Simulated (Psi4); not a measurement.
**NCO (nco radical): a chain of runs**

Aim: a geometry optimisation (UBP86-D3(BJ)/cc-pVTZ), then the harmonic vibrations of NCO (nco radical). 

Program for the calculation: Psi4 1.11.

**Experimental background.**

From NIST CCCBDB, for the gas: dipole moment 0.64 D.

The runs below are set against these values where they give the same quantity.

## Step 1: The molecule

NCO: 3 atoms, total charge 0, spin state doublet. As SMILES, `[N]=C=O`. All atoms were displaced at random from a relaxed shape. The run starts from this shape.

Bond lengths: N1–C2 1.185 Å, C2–O3 1.203 Å. Angles: N1–C2–O3 164.0°.

## Step 2: A geometry optimisation at UBP86-D3(BJ)/cc-pVTZ (density fitting) (run 1)

The input, calc.py:

```python
import psi4

psi4.set_memory('1600 MB')
psi4.set_num_threads(1)
psi4.core.set_output_file('run.log', False)

m = psi4.geometry("""
0 2
N
C 1 1.185291
O 2 1.203252 1 163.99923
units angstrom
""")

psi4.set_options({
    'reference': 'uks',
    'geom_maxiter': 60,
})

e = psi4.optimize("bp86-d3bj2b/cc-pVTZ", molecule=m)
print(f'bp86-d3bj2b/cc-pVTZ energy: {e:.10f} Eh')
print(m.to_string(dtype='xyz', units='Angstrom'))
for k, v in sorted(psi4.core.scalar_variables().items()):
    print(f'{k:45s} {v:18.10f}')
```

Launch:

```sh
$ python calc.py
```

run.log:

```text
[...]
  Running in cs symmetry.
[...]
  Nuclear repulsion =   52.389551171403802
[...]
  Multiplicity = 2
[...]
  Nalpha       = 11
  Nbeta        = 10
[...]
    Number of basis functions: 90
[...]
   @DF-UKS iter   1:  -167.91319145799616   -2.56939e-01   9.14521e-03 DIIS/ADIIS
[...]
   @DF-UKS iter   8:  -168.07305476583454   -1.42109e-13   4.02425e-09 DIIS
[...]
   @S^2 Observed:                7.558057608E-01
[...]
    Orbital Energies [Eh]
    ---------------------
    Alpha Occupied:
       1Ap   -18.887755     2Ap   -14.081581     3Ap   -10.053028
       4Ap    -1.068380     5Ap    -0.883145     6Ap    -0.512265
       7Ap    -0.468229     1App   -0.445482     8Ap    -0.389983
       9Ap    -0.331139     2App   -0.294750
    Alpha Virtual:
      10Ap    -0.031007     3App   -0.008382    11Ap     0.025724
      12Ap     0.203895    13Ap     0.240701     4App    0.248704
      14Ap     0.291521    15Ap     0.398065    16Ap     0.426389
       5App    0.442140    17Ap     0.473146     6App    0.529846
      18Ap     0.530075    19Ap     0.632658     7App    0.645468
[...]
  @DF-UKS Final Energy:  -168.07305476583454
   => Energetics <=
    Nuclear Repulsion Energy =             51.6010492611792131
    One-Electron Energy =                -330.0658729785291143
    Two-Electron Energy =                 131.1768616794934701
    DFT Exchange-Correlation Energy =     -20.7834216036713286
    Empirical Dispersion Energy =          -0.0016711243067868
    VV10 Nonlocal Energy =                  0.0000000000000000
    Total Energy =                       -168.0730547658345415
[...]
 Multipole Moments:
 ------------------------------------------------------------------------------------
     Multipole            Electronic (a.u.)      Nuclear  (a.u.)        Total (a.u.)
 ------------------------------------------------------------------------------------
 L = 1.  Multiply by 2.5417464519 to convert [e a0] to [Debye]
 Dipole X            :          0.0000000            0.0000000            0.0000000
 Dipole Y            :          0.0000346           -0.0000004            0.0000343
 Dipole Z            :          0.2883458            0.0092191            0.2975650
 Magnitude           :                                                    0.2975650
[...]
  -Total Gradient:
     Atom            X                  Y                   Z
    ------   -----------------  -----------------  -----------------
       1        0.000000000000    -0.000002976141    -0.000208031825
       2        0.000000000000     0.000006056451     0.000282393202
       3        0.000000000000    -0.000003066498    -0.000083465402
[...]
    Final optimized geometry and variables:
    Molecular point group: cs
    Full point group: C1v
    Geometry (in Angstrom), charge = 0, multiplicity = 2:
    N
    C             1    1.233207
    O             2    1.189809      1  179.995788
[...]
```

On the terminal:

```text
Some dependencies such as QCElemental have not yet finished migration to pydantic v2. If issues are encountered please downgrade pydantic or upgrade QCElemental as appropriate

	The following linear bends have been detected:
 L(1,2,3), missing.
	 l(1,2,3), missing.

AlgError: Exception created. Mesg: New linear angles
AlgError: Linear bends detected.
 L(1,2,3)
 l(1,2,3)
 Caught AlgError exception

 Erasing history.

Optimizer: Optimization complete!
bp86-d3bj2b/cc-pVTZ energy: -168.0730547658 Eh
3
0 2 CNO
N                     0.000000000000     0.000033314971    -1.275166192016
C                     0.000000000000     0.000033314971    -0.041959220373
O                     0.000000000000    -0.000054160443     1.147849653212

BP86-D3(BJ) DISPERSION CORRECTION ENERGY           -0.0016711243
CURRENT ENERGY                                   -168.0730547658
CURRENT REFERENCE ENERGY                         -168.0730547658
DD SOLVATION ENERGY                                 0.0000000000
DFT FUNCTIONAL TOTAL ENERGY                      -168.0713836415
DFT TOTAL ENERGY                                 -168.0730547658
DFT VV10 ENERGY                                     0.0000000000
DFT XC ENERGY                                     -20.7834216037
DISPERSION CORRECTION ENERGY                       -0.0016711243
GRID ELECTRONS ALPHA                               11.0000006239
GRID ELECTRONS BETA                                10.0000004412
GRID ELECTRONS TOTAL                               21.0000010651
NUCLEAR REPULSION ENERGY                           51.6010492612
ONE-ELECTRON ENERGY                              -330.0658729785
OPTIMIZATION ITERATIONS                             6.0000000000
PCM POLARIZATION ENERGY                             0.0000000000
PE ENERGY                                           0.0000000000
SCF ITERATION ENERGY                             -168.0730547658
SCF ITERATIONS                                      8.0000000000
SCF TOTAL ENERGY                                 -168.0730547658
TWO-ELECTRON ENERGY                               131.1768616795
XC GRID RADIAL POINTS                              75.0000000000
XC GRID SPHERICAL POINTS                          302.0000000000
XC GRID TOTAL POINTS                            64805.0000000000
```

Run time: 20 s. Hardware: 1 thread of Intel Xeon 6975P-C (Granite Rapids), shared host; peak memory 0.43 GiB.

Steps, from the record of the run:

```tsv
step	energy from the first frame kept (eV)	largest force (eV/Å)
0	0.0000	3.8818
1	-0.1407	1.6696
2	-0.1836	0.2543
3	-0.1872	0.1356
4	-0.1882	0.0416
5	-0.1882	0.0145
```

After the run. Bond lengths: N1–C2 1.233 Å, C2–O3 1.190 Å. Angles: N1–C2–O3 180.0°.

## Step 3: Vibrational wavenumbers at UBP86-D3(BJ)/cc-pVTZ (density fitting) (run 2)

The input, calc.in:

```
memory 1.6 GB

molecule geom {
  0 2
  N      0.000000     0.000000    -1.218741
  C      0.000000     0.000000     0.014466
  O      0.000000     0.000000     1.204275
  units angstrom
}

set {
  basis cc-pVTZ
  reference uks
  t 600.0
  rotational_symmetry_number 1
}

e_tot, wfn = freq('bp86-d3(bj)', return_wfn=True)
```

Launch:

```sh
$ psi4 calc.in calc.out -n 1
```

calc.out:

```text
[...]
  Running in c2v symmetry.
[...]
  Nuclear repulsion =   51.601045862973209
[...]
  Multiplicity = 2
[...]
  Nalpha       = 11
  Nbeta        = 10
[...]
    Number of basis functions: 90
[...]
   @DF-UKS iter   1:  -167.94411489993632   -3.21794e-01   1.14295e-02 ADIIS/DIIS
[...]
  Running in cs symmetry.
[...]
   @DF-UKS iter  13:  -168.07305468407642   -8.52651e-13   3.48603e-09 DIIS
[...]
   @S^2 Observed:                7.558057831E-01
[...]
  @DF-UKS Final Energy:  -168.07305468407642
   => Energetics <=
    Nuclear Repulsion Energy =             51.6010359934424727
    One-Electron Energy =                -330.0658484307419371
    Two-Electron Energy =                 131.1768499423378387
    DFT Exchange-Correlation Energy =     -20.7834210648246831
    Empirical Dispersion Energy =          -0.0016711242900911
    VV10 Nonlocal Energy =                  0.0000000000000000
    Total Energy =                       -168.0730546840764248
[...]
 Multipole Moments:
 ------------------------------------------------------------------------------------
     Multipole            Electronic (a.u.)      Nuclear  (a.u.)        Total (a.u.)
 ------------------------------------------------------------------------------------
 L = 1.  Multiply by 2.5417464519 to convert [e a0] to [Debye]
 Dipole X            :          0.0000000            0.0000000            0.0000000
 Dipole Y            :         -0.0007554            0.0000021           -0.0007533
 Dipole Z            :          0.2883455            0.0092191            0.2975646
 Magnitude           :                                                    0.2975656
[...]
  -Total Gradient:
     Atom            X                  Y                   Z
    ------   -----------------  -----------------  -----------------
       1        0.000000000000     0.000053421995    -0.000208291437
       2        0.000000000000    -0.000108651977     0.000281838416
       3        0.000000000000     0.000054986761    -0.000082650304
[...]
  ==> Harmonic Vibrational Analysis <==
[...]
  Freq [cm^-1]                 471.5007            471.5007           1245.8982
[...]
  IR activ [km/mol]            32.7916             32.7916              9.6536
[...]
  Freq [cm^-1]                1954.9212
[...]
  IR activ [km/mol]            48.1405
[...]
  Total E_0, Enthalpy at 0 [K]                                                         -168.06361445 [Eh]
[...]
  Total H, Enthalpy at  600.00 [K]                                                     -168.05453172 [Eh]
[...]
  Total G, Gibbs energy at  600.00 [K]                                                 -168.11388524 [Eh]
[...]
```

On the terminal:

```text
Warning: used thermodynamics relations inappropriate for low-frequency modes: ['471.5007' '471.5007']
```

It took 30 s on 1 thread of Intel Xeon 6975P-C (Granite Rapids), shared host; peak memory 0.43 GiB.

## Step 4: Results

| quantity | value |
| --- | --- |
| run 1, UBP86-D3(BJ)/cc-pVTZ: total energy at the end | -168.07305 Eh |
| run 1, UBP86-D3(BJ)/cc-pVTZ: dipole moment | 0.76 D |
| run 1, UBP86-D3(BJ)/cc-pVTZ: HOMO energy (highest over α and β) | -7.70 eV |
| run 1, UBP86-D3(BJ)/cc-pVTZ: LUMO energy (lowest over α and β) | -7.27 eV |
| run 1, UBP86-D3(BJ)/cc-pVTZ: dispersion energy | -4.39 kJ/mol |
| run 1, UBP86-D3(BJ)/cc-pVTZ: ⟨S²⟩ | 0.756 |
| run 2, UBP86-D3(BJ)/cc-pVTZ: lowest harmonic wavenumber | 472 cm⁻¹ |
| run 2, UBP86-D3(BJ)/cc-pVTZ: highest harmonic wavenumber | 1955 cm⁻¹ |
| run 2, UBP86-D3(BJ)/cc-pVTZ: zero-point energy | 24.8 kJ/mol |
| run 2, UBP86-D3(BJ)/cc-pVTZ: ideal-gas entropy at 600 K (symmetry number 1 as used) | 62.1 cal/(mol K) |

**Reading.** The optimisation (run 1, UBP86-D3(BJ)/cc-pVTZ) took 6 steps and changed the energy by -0.188 eV. All 4 modes (run 2, UBP86-D3(BJ)/cc-pVTZ) are real, so the shape is a minimum at this level. Experiment gives 0.64 D for the dipole moment (NIST CCCBDB), so the computed value is 0.12 D (18 %) too high.
